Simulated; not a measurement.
hcp Co, treated with PBE (plane waves, PAW).

Settings: plane-wave cutoff 520 eV, 30×30×16 k mesh (along the axes of the cell as run), Fermi–Dirac smearing 0.04 eV (set by the program), spin-polarised with parallel moments, scalar-relativistic PAW data made under PBE.

Cell (measured lattice):

Space group P6₃/mmc (No. 194); a = 2.5071 Å, b = 2.5071 Å, c = 4.0700 Å, α = 90.00°, β = 90.00°, γ = 120.00°

```csv
atom,site,symmetry,x,y,z
Co,2c,-6m2,0.3333,0.6667,0.2500
```

**Question.** Predict the elastic constant C11, elastic constant C44, elastic constant C66, Young modulus, elastic constant C12, elastic constant C13 and elastic constant C33.

**Answer.** 
* **elastic constant C11**: 321 GPa
* **elastic constant C44**: 90.1 GPa
* **elastic constant C66**: 83.9 GPa
* **Young modulus**: 244 GPa
* **elastic constant C12**: 153 GPa
* **elastic constant C13**: 98.4 GPa
* **elastic constant C33**: 364 GPa

Measured, for comparison: elastic constant C11 306 GPa, elastic constant C44 75 GPa, elastic constant C12 165 GPa, elastic constant C13 102 GPa, elastic constant C33 357 GPa (temperature not stated, not corrected to a static lattice; as tabulated in Steinle-Neumann et al. (1999), arXiv:cond-mat/9904431). Computed (rounded) less measured: elastic constant C11 +5 %, elastic constant C44 +20 %, elastic constant C12 -7 %, elastic constant C13 -4 %, elastic constant C33 +2 %.

Note: the cell is held at the measured lattice, which is stretched for this level (a tension of roughly 4 to 5 GPa). Stretching as a rule lowers the stiffness, so these differences from measurement aren't those of PBE at its own lattice.

Elastic constants are with the ions relaxed.

Computed values are for the static lattice.

Cost on a shared machine: very roughly 90 core-minutes.
